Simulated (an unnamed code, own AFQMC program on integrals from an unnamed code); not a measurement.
# NHO (singlet): quantum Monte Carlo beside coupled cluster at distance N1–O2 = 1.242 Å, cc-pVDZ

Aim: compute NHO (singlet) with auxiliary-field quantum Monte Carlo on the same integrals as coupled cluster, and set the energies side by side.

Program: unnamed code, Gaussian basis, and an in-house AFQMC program on its integrals; all values are calculated. Level of theory: cc-pVDZ, frozen cores. These are calculated values, not measurements.

The runs, in order: PBE (unrestricted); r2SCAN (unrestricted); PBE0 (unrestricted); B3LYP (unrestricted); wB97M-V (unrestricted); B2PLYP (unrestricted); CCSD(T) on RHF; CCSDT(Q) on RHF; Phaseless AFQMC, CISD trial on RHF; Phaseless AFQMC, single-determinant trial on RHF; Free-projection AFQMC, CISD trial on RHF; Phaseless AFQMC, CISD trial on RHF; Free-projection AFQMC, first-order trial on RHF; Phaseless AFQMC, first-order trial on RHF; UHF; CCSD(T) on UHF; CCSDT(Q) on UHF; Phaseless AFQMC, CISD trial on UHF; Phaseless AFQMC, single-determinant trial on UHF; Free-projection AFQMC, CISD trial on UHF; Phaseless AFQMC, CISD trial on UHF; Free-projection AFQMC, first-order trial on UHF.

4 further runs of the same task are left out: 4 that didn't finish.

**1. The geometry**

The geometry derives from a PBE0/def2-TZVP stationary point (not a proven minimum). One bond is set to the value named and the two fragments are kept rigid.

3 atoms, charge 0, spin multiplicity 1.

Atoms are counted from 1 here; the program's logs count them from 0.

Bond lengths: N1–O2 1.241 Å, O2–H3 1.000 Å. Angles: N1–O2–H3 112.3°.

**2. PBE (unrestricted)**

Input file in.yaml:

```yaml
crystal:
  periodic: [false, false, false]
  atoms:
    - {symbol: N, position_ang: [0.000000, 0.066533, 0.690604]}
    - {symbol: O, position_ang: [0.000000, -0.105972, -0.538841]}
    - {symbol: H, position_ang: [0.000000, 0.757574, -1.043675]}
basis:
  gaussian: {orbitals: cc-pVDZ}
magnetization: {spin_polarized: true, initial_magnetization: 0}
hamiltonian: {xc: {name: PBE}}
output: {orbitals: {seedname: orbitals}}
```

The run is started by

```console
$ dft run in.yaml --threads 1 --pin off --events-out ev --progress --plain --max-ram 1382MiB
```

What it wrote (excerpt; [...] marks lines left out):

```text
Functional definition: PBE
  name "PBE"
  cite "Perdew, Burke & Ernzerhof, Phys. Rev. Lett. 77, 3865 (1996) doi:10.1103/PhysRevLett.77.3865"
  parent pbe
[...]
391 factors; their error is unknown
[...]
mean field -3545.49549343 eV, -130.2945561602 hartree, gradient 1.4e-5 eV, S^2 0.823739; 8 other end points of the search recorded, 0 dependent functions left out
reference -3545.49550789 eV, -130.2945566919 hartree; 8, 8 occupied and 25, 25 virtual orbitals, 391 factors
Total energy: -3545.49550789 eV, -130.2945566919 hartree
```

It took 1.2 s on 1 thread of Intel Xeon Platinum 8488C (Sapphire Rapids), shared host.

From the report: ⟨S²⟩ of the determinant 0.824 (pure singlet: 0.00). The determinant is far from a pure spin state, so its energy mixes those of several spin states (harmless only where they are near-degenerate, as at dissociation).

**3. r2SCAN (unrestricted)**

Changes to in.yaml since step 2:

```diff
@@ -9,3 +9,2 @@
 magnetization: {spin_polarized: true, initial_magnetization: 0}
-hamiltonian: {xc: {name: PBE}}
-output: {orbitals: {seedname: orbitals}}
+hamiltonian: {xc: {name: r2SCAN}}
```

Same command.

What it wrote (excerpt; [...] marks lines left out):

```text
Functional definition: r2SCAN
  name "r2SCAN"
  cite "Furness, Kaplan, Ning, Perdew & Sun, J. Phys. Chem. Lett. 11, 8208 (2020) doi:10.1021/acs.jpclett.0c02405"
  cite "Furness, Kaplan, Ning, Perdew & Sun, J. Phys. Chem. Lett. 11, 9248 (2020) doi:10.1021/acs.jpclett.0c03077"
  parent r2scan
[...]
391 factors; their error is unknown
[...]
mean field -3547.51923752 eV, -130.3689273839 hartree, gradient 1.7e-5 eV, S^2 0.878552; 6 other end points of the search recorded, 0 dependent functions left out
reference -3547.51924176 eV, -130.3689275397 hartree; 8, 8 occupied and 25, 25 virtual orbitals, 391 factors
Total energy: -3547.51924176 eV, -130.3689275397 hartree
```

Wall time 2.1 s (1 thread of Intel Xeon Platinum 8488C (Sapphire Rapids), shared host).

From the report: ⟨S²⟩ of the determinant 0.879 (pure singlet: 0.00). The determinant is far from a pure spin state, so its energy mixes those of several spin states (harmless only where they are near-degenerate, as at dissociation).

**4. PBE0 (unrestricted)**

Changes to in.yaml since step 3:

```diff
@@ -9,2 +9,3 @@
 magnetization: {spin_polarized: true, initial_magnetization: 0}
-hamiltonian: {xc: {name: r2SCAN}}
+hamiltonian: {xc: {name: PBE0}}
+output: {orbitals: {seedname: orbitals}}
```

Launched as before.

What it wrote (excerpt; [...] marks lines left out):

```text
Functional definition: PBE0
  name "PBE0"
  cite "Adamo & Barone, J. Chem. Phys. 110, 6158 (1999) doi:10.1063/1.478522"
  cite "Perdew, Burke & Ernzerhof, Phys. Rev. Lett. 77, 3865 (1996) doi:10.1103/PhysRevLett.77.3865"
  parent pbe
[...]
312 factors; integrals over basis functions are off by at most 1.4e-3 eV
[...]
mean field -3545.46073274 eV, -130.2932787285 hartree, gradient 3.7e-6 eV, S^2 0.864105; 4 other end points of the search recorded, 0 dependent functions left out
reference -3545.46074258 eV, -130.2932790902 hartree; 8, 8 occupied and 25, 25 virtual orbitals, 312 factors
Total energy: -3545.46074258 eV, -130.2932790902 hartree
```

It took 0.63 s on 1 thread of Intel Xeon Platinum 8488C (Sapphire Rapids), shared host.

From the report: ⟨S²⟩ of the determinant 0.864 (pure singlet: 0.00). The determinant is far from a pure spin state, so its energy mixes those of several spin states (harmless only where they are near-degenerate, as at dissociation).

**5. B3LYP (unrestricted)**

Changes to in.yaml since step 4:

```diff
@@ -9,3 +9,2 @@
 magnetization: {spin_polarized: true, initial_magnetization: 0}
-hamiltonian: {xc: {name: PBE0}}
-output: {orbitals: {seedname: orbitals}}
+hamiltonian: {xc: {name: B3LYP}}
```

Same command.

What it wrote (excerpt; [...] marks lines left out):

```text
Functional definition: B3LYP
  name "B3LYP"
  cite "Stephens, Devlin, Chabalowski & Frisch, J. Phys. Chem. 98, 11623 (1994) doi:10.1021/j100096a001"
  cite "Becke, Phys. Rev. A 38, 3098 (1988) doi:10.1103/PhysRevA.38.3098"
  cite "Lee, Yang & Parr, Phys. Rev. B 37, 785 (1988) doi:10.1103/PhysRevB.37.785"
  cite "Vosko, Wilk & Nusair, Can. J. Phys. 58, 1200 (1980) doi:10.1139/p80-159"
[...]
312 factors; integrals over basis functions are off by at most 1.4e-3 eV
[...]
mean field -3549.23119135 eV, -130.4318405269 hartree, gradient 7.6e-6 eV, S^2 0.837437; 4 other end points of the search recorded, 0 dependent functions left out
reference -3549.23130408 eV, -130.4318446696 hartree; 8, 8 occupied and 25, 25 virtual orbitals, 312 factors
Total energy: -3549.23130408 eV, -130.4318446696 hartree
```

Run time: 0.69 s. Hardware: 1 thread of Intel Xeon Platinum 8488C (Sapphire Rapids), shared host.

From the report: ⟨S²⟩ of the determinant 0.837 (pure singlet: 0.00). The determinant is far from a pure spin state, so its energy mixes those of several spin states (harmless only where they are near-degenerate, as at dissociation).

**6. wB97M-V (unrestricted)**

Changes to in.yaml since step 5:

```diff
@@ -9,2 +9,3 @@
 magnetization: {spin_polarized: true, initial_magnetization: 0}
-hamiltonian: {xc: {name: B3LYP}}
+hamiltonian: {xc: {name: wB97M-V}}
+output: {orbitals: {seedname: orbitals}}
```

Same command.

What it wrote (excerpt; [...] marks lines left out):

```text
Functional definition: wB97M-V
  name "wB97M-V"
  cite "Mardirossian & Head-Gordon, J. Chem. Phys. 144, 214110 (2016) doi:10.1063/1.4952647"
  cite "Becke, J. Chem. Phys. 107, 8554 (1997) doi:10.1063/1.475007"
  cite "Vydrov & Van Voorhis, J. Chem. Phys. 133, 244103 (2010) doi:10.1063/1.3521275"
  # Of w^i u^j: cxij and so on, Table III.
[...]
  gx(w, u) = 1 - cx + cx01*u + cx10*w
[...]
312 factors; integrals over basis functions are off by at most 1.4e-3 eV
75 factors; integrals over basis functions are off by at most 8.0e-6 eV
[...]
mean field -3548.03489335 eV, -130.3878773861 hartree, gradient 1.2e-5 eV, S^2 0.729505; 6 other end points of the search recorded, 0 dependent functions left out
reference -3548.03491027 eV, -130.3878780081 hartree; 8, 8 occupied and 25, 25 virtual orbitals, 312 factors
Total energy: -3548.03491027 eV, -130.3878780081 hartree
```

It took 2 s on 1 thread of Intel Xeon Platinum 8488C (Sapphire Rapids), shared host.

From the report: ⟨S²⟩ of the determinant 0.730 (pure singlet: 0.00). The determinant is far from a pure spin state, so its energy mixes those of several spin states (harmless only where they are near-degenerate, as at dissociation).

**7. B2PLYP (unrestricted)**

Changes to in.yaml since step 6:

```diff
@@ -9,3 +9,3 @@
 magnetization: {spin_polarized: true, initial_magnetization: 0}
-hamiltonian: {xc: {name: wB97M-V}}
-output: {orbitals: {seedname: orbitals}}
+hamiltonian: {xc: {name: B2PLYP}}
+correlation: {electrons: outside_noble_gas}
```

Same command.

What it wrote (excerpt; [...] marks lines left out):

```text
Functional definition: B2PLYP
  name "B2PLYP"
  cite "Grimme, J. Chem. Phys. 124, 034108 (2006) doi:10.1063/1.2148954"
  cite "Becke, Phys. Rev. A 38, 3098 (1988) doi:10.1103/PhysRevA.38.3098"
  cite "Lee, Yang & Parr, Phys. Rev. B 37, 785 (1988) doi:10.1103/PhysRevB.37.785"
[...]
312 factors; integrals over basis functions are off by at most 1.4e-3 eV
[...]
mean field -3543.33712201 eV, -130.2152374737 hartree, gradient 1.4e-6 eV, S^2 0.891510; 5 other end points of the search recorded, 0 dependent functions left out
2 core orbitals not correlated: weight in the atoms' cores, before any rotation towards them, 1.000 or more for the frozen orbitals, at most 0.000 for the correlated occupied ones
reference -3543.33718907 eV, -130.2152399382 hartree; 6, 6 occupied and 25, 25 virtual orbitals, 312 factors
second order -10.09806609 eV of doubles, -0.00000000 eV of singles
Total energy: -3546.06366692 eV, -130.3154361510 hartree
```

Run time: 0.9 s. Hardware: 1 thread of Intel Xeon Platinum 8488C (Sapphire Rapids), shared host.

From the report: ⟨S²⟩ of the determinant 0.892 (pure singlet: 0.00). The determinant is far from a pure spin state, so its energy mixes those of several spin states (harmless only where they are near-degenerate, as at dissociation).

**8. CCSD(T) on RHF**

Changes to in.yaml since step 7:

```diff
@@ -8,4 +8,3 @@
   gaussian: {orbitals: cc-pVDZ}
-magnetization: {spin_polarized: true, initial_magnetization: 0}
-hamiltonian: {xc: {name: B2PLYP}}
-correlation: {electrons: outside_noble_gas}
+magnetization: {spin_polarized: false}
+correlation: {method: ccsd_t, electrons: outside_noble_gas, hamiltonian_folder: ham}
```

Same command.

What it wrote (excerpt; [...] marks lines left out):

```text
Functional definition: HF
  name "HF"
  cite "Fock, Z. Phys. 61, 126 (1930) doi:10.1007/BF01340294"
  parent pbe
[...]
312 factors; integrals over basis functions are off by at most 1.4e-3 eV
[...]
mean field -3530.54448424 eV, -129.7451167070 hartree, gradient 1.5e-6 eV, S^2 0.000000; 1 other end points of the search recorded, 0 dependent functions left out; unrestricted orbitals would lower it
[...]
reference -3530.54448424 eV, -129.7451167070 hartree; 6, 6 occupied and 25, 25 virtual orbitals, 312 factors
second order -8.82084344 eV of doubles, -0.00000000 eV of singles
cycle   1  -9.38225920 eV  change   -8.3e-4 eV  update   2.3e-3
[...]
cycle   9  -9.38480909 eV  change   -5.7e-6 eV  update   7.7e-6
perturbative correction -0.29320500 eV, -0.0107750849 hartree
Total energy: -3540.22249833 eV, -130.1007771645 hartree
```

Run time: 0.3 s. Hardware: 1 thread of Intel Xeon Platinum 8488C (Sapphire Rapids), shared host.

From the report: correlation -9.6780 eV; T1 0.025; largest double amplitude 0.09.

This run also writes the integrals to the folder ham.

**9. CCSDT(Q) on RHF**

Changes to in.yaml since step 8:

```diff
@@ -9,2 +9,2 @@
 magnetization: {spin_polarized: false}
-correlation: {method: ccsd_t, electrons: outside_noble_gas, hamiltonian_folder: ham}
+correlation: {method: ccsdt_q, electrons: outside_noble_gas}
```

Same command.

What it wrote (excerpt; [...] marks lines left out):

```text
Functional definition: HF
  name "HF"
  cite "Fock, Z. Phys. 61, 126 (1930) doi:10.1007/BF01340294"
  parent pbe
[...]
576 factors; integrals over basis functions are off by at most 2.1e-7 eV
[...]
mean field -3530.54452540 eV, -129.7451182193 hartree, gradient 1.5e-6 eV, S^2 0.000000; 1 other end points of the search recorded, 0 dependent functions left out; unrestricted orbitals would lower it
[...]
reference -3530.54452540 eV, -129.7451182193 hartree; 6, 6 occupied and 25, 25 virtual orbitals, 576 factors
second order -8.82087247 eV of doubles, -0.00000000 eV of singles
cycle   1  -8.95384768 eV  change   -1.3e-1 eV  update   1.0e-1
[...]
cycle  22  -9.70424422 eV  change   -1.3e-7 eV  update   2.5e-7
perturbative correction -0.03476098 eV, -0.0012774424 hartree
Total energy: -3540.28353060 eV, -130.1030200591 hartree
```

Wall time 2 s (1 thread of Intel Xeon Platinum 8488C (Sapphire Rapids), shared host).

From the report: correlation -9.7390 eV; T1 0.025; largest double amplitude 0.16.

**10. Phaseless AFQMC, CISD trial on RHF**

It reads the integrals that the CCSD(T) run on this determinant wrote.

The run is started by

```console
$ afqmc ham --method phaseless --trial cisd --walkers 90 --populations 1 --least-time 40 --time-step 0.005 --steps-per-block 50 --equilibration-blocks 28 --max-blocks 300 --target-error 0.00042 --factor-cut 1e-05 --seed 1413 --release-times 0.24,0.51,0.99,1.62,2.4 --release-step 0.03 --release-every 4 --taylor-order 6
```

What it wrote:

```text
orbitals 31  electrons 6 6  factors 232 of 312
reference energy -129.74511671 Eh
CCSD correlation -0.34488542 Eh in 13 cycles, weight of the determinant in the CISD state 0.8810
energy of the start -130.090002 Eh
 block  time / (1/Eh)  mean weight  energy / Eh
     1     0.250  1.0033  -130.087238
     2     0.500  0.9988  -130.091164
     3     0.750  1.0015  -130.095586
     4     1.000  0.9985  -130.095478
     5     1.250  1.0012  -130.096779
     6     1.500  1.0006  -130.093718
     7     1.750  0.9992  -130.099332
     8     2.000  1.0025  -130.098385
     9     2.250  0.9998  -130.096538
    10     2.500  0.9996  -130.097570
    17     4.250  0.9985  -130.101268
    25     6.250  1.0015  -130.114193
    33     8.250  0.9992  -130.100193
    41    10.250  0.9981  -130.104599
    49    12.250  1.0005  -130.092470
    57    14.250  1.0009  -130.102804
    65    16.250  1.0009  -130.117601
    73    18.250  1.0053  -130.101325
    81    20.250  0.9986  -130.093404
    89    22.250  0.9984  -130.101838
    97    24.250  1.0005  -130.098966
   105    26.250  0.9971  -130.097582
   113    28.250  0.9973  -130.095849
   121    30.250  1.0039  -130.096971
   129    32.250  1.0014  -130.099796
   137    34.250  0.9995  -130.119485
   145    36.250  1.0015  -130.097974
   153    38.250  0.9986  -130.106536
   161    40.250  0.9994  -130.096072
   169    42.250  1.0020  -130.105488
   177    44.250  1.0007  -130.109366
   185    46.250  1.0004  -130.107622
   193    48.250  1.0026  -130.106395
   201    50.250  0.9997  -130.104218
   209    52.250  0.9990  -130.102703
   217    54.250  1.0007  -130.100744
   225    56.250  0.9980  -130.113441
   233    58.250  1.0033  -130.098052
   241    60.250  0.9987  -130.102728
   249    62.250  1.0011  -130.105383
   257    64.250  1.0004  -130.088563
   265    66.250  1.0016  -130.109315
   273    68.250  0.9994  -130.097858
   281    70.250  0.9992  -130.103481
   289    72.250  1.0002  -130.098744
   297    74.250  1.0031  -130.110574
   305    76.250  1.0007  -130.104671
   313    78.250  0.9991  -130.095354
   321    80.250  0.9947  -130.101524
blocks merged  error / Eh  count
     1  0.000397  300
     2  0.000473  150
     4  0.000542  75
     8  0.000572  37
    16  0.000576  18
    32  0.000621  9
released: time / (1/Eh)  energy / Eh  error  mean overlap
  0.24  -130.102992  0.000715  0.9972
  0.51  -130.102819  0.000712  0.9951
  0.99  -130.103900  0.000962  0.9861
  1.62  -130.104488  0.000937  0.9682
  2.40  -130.103470  0.001497  0.9388
energy -130.102815 +/- 0.000576 Eh
```

Hardware: 1 thread of Intel Xeon Platinum 8488C (Sapphire Rapids), shared host.

Energy -3540.2780 ± 0.0157 eV. Caveats: constraint bias not in the error.

**11. Phaseless AFQMC, single-determinant trial on RHF**

It reads the integrals that the CCSD(T) run on this determinant wrote.

The run is started by

```console
$ afqmc ham --method phaseless --trial hf --walkers 180 --populations 1 --least-time 40 --time-step 0.005 --steps-per-block 20 --equilibration-blocks 112 --max-blocks 600 --target-error 0.00126 --factor-cut 1e-05 --seed 4963 --taylor-order 6
```

What it wrote:

```text
orbitals 31  electrons 6 6  factors 232 of 312
reference energy -129.74511671 Eh
CCSD correlation -0.34488542 Eh in 13 cycles, weight of the determinant in the CISD state 0.8810
energy of the start -129.745117 Eh
 block  time / (1/Eh)  mean weight  energy / Eh
     1     0.100  1.0017  -129.850719
     2     0.200  1.0033  -129.924041
     3     0.300  1.0015  -129.971638
     4     0.400  1.0000  -129.988830
     5     0.500  1.0016  -130.026616
     6     0.600  1.0036  -130.014574
     7     0.700  1.0021  -130.032731
     8     0.800  0.9989  -130.023569
     9     0.900  1.0004  -130.050312
    10     1.000  0.9985  -130.057533
    18     1.800  1.0001  -130.122448
    35     3.500  1.0013  -130.212120
    52     5.200  0.9986  -130.097325
    69     6.900  0.9998  -130.081653
    86     8.600  0.9976  -130.113029
   103    10.300  0.9971  -130.123508
   120    12.000  1.0012  -130.096108
   137    13.700  1.0012  -130.162153
   154    15.400  0.9991  -130.112838
   171    17.100  1.0003  -130.120045
   188    18.800  0.9976  -130.108447
   205    20.500  1.0012  -130.096629
   222    22.200  1.0013  -130.104888
   239    23.900  1.0012  -130.096537
   256    25.600  1.0009  -130.170219
   273    27.300  0.9992  -130.128080
   290    29.000  0.9991  -130.139387
   307    30.700  1.0031  -130.157351
   324    32.400  0.9992  -130.099741
   341    34.100  0.9997  -130.083383
   358    35.800  1.0022  -130.107124
   375    37.500  1.0015  -130.056793
   392    39.200  0.9990  -130.125144
   409    40.900  1.0018  -130.117313
   426    42.600  0.9998  -130.102171
   443    44.300  1.0013  -130.210017
   460    46.000  1.0016  -130.114345
   477    47.700  1.0001  -130.125549
   494    49.400  0.9983  -130.147500
   511    51.100  0.9986  -130.097278
   528    52.800  1.0026  -130.102578
   545    54.500  0.9979  -130.112410
   562    56.200  0.9971  -130.095247
   579    57.900  1.0001  -130.114132
   596    59.600  1.0009  -130.118683
   613    61.300  1.0003  -130.129801
   630    63.000  1.0000  -130.061788
   647    64.700  1.0015  -130.111788
   664    66.400  1.0009  -130.119403
   681    68.100  0.9972  -130.132718
   698    69.800  1.0011  -130.105377
blocks merged  error / Eh  count
     1  0.001275  600
     2  0.001662  300
     4  0.002073  150
     8  0.002613  75
    16  0.003169  37
    32  0.003739  18
    64  0.003401  9
energy -130.112005 +/- 0.003739 Eh
```

Hardware: 1 thread of Intel Xeon Platinum 8488C (Sapphire Rapids), shared host.

Energy -3540.5280 ± 0.1017 eV. Caveats: constraint bias not in the error; error above the target.

**12. Free-projection AFQMC, CISD trial on RHF**

It reads the integrals that the CCSD(T) run on this determinant wrote.

The run is started by

```console
$ afqmc ham --method free --trial cisd --walkers 90 --time-step 0.03 --max-blocks 80 --target-error 0.00042 --factor-cut 1e-05 --seed 9130 --times 0,0.21,0.42,0.81,1.2,1.8,2.4,3 --taylor-order 8
```

What it wrote:

```text
orbitals 31  electrons 6 6  factors 232 of 312
reference energy -129.74511671 Eh
CCSD correlation -0.34488542 Eh in 13 cycles, weight of the determinant in the CISD state 0.8810
repeat  energy at the last time / Eh  error
    10  -130.104873  0.002831
    20  -130.103270  0.001854
    30  -130.103363  0.001849
    40  -130.103051  0.001469
    50  -130.102758  0.001279
    60  -130.103434  0.001153
    70  -130.102946  0.001074
    80  -130.102527  0.000972
time / (1/Eh)  energy / Eh  error  mean overlap
  0.00  -130.090559  0.000443  1.1385
  0.21  -130.097028  0.000427  1.1472
  0.42  -130.099490  0.000376  1.1581
  0.81  -130.101843  0.000476  1.1568
  1.20  -130.101756  0.000576  1.1586
  1.80  -130.102472  0.000658  1.1755
  2.40  -130.101707  0.000800  1.1966
  3.00  -130.102527  0.000972  1.2104
energy -130.102527 +/- 0.000972 Eh
```

Hardware: 1 thread of Intel Xeon Platinum 8488C (Sapphire Rapids), shared host.

Energy -3540.2701 ± 0.0264 eV. Caveats: remainder of the start not in the error; error above the target.

(Continued in part 2 of 3.)
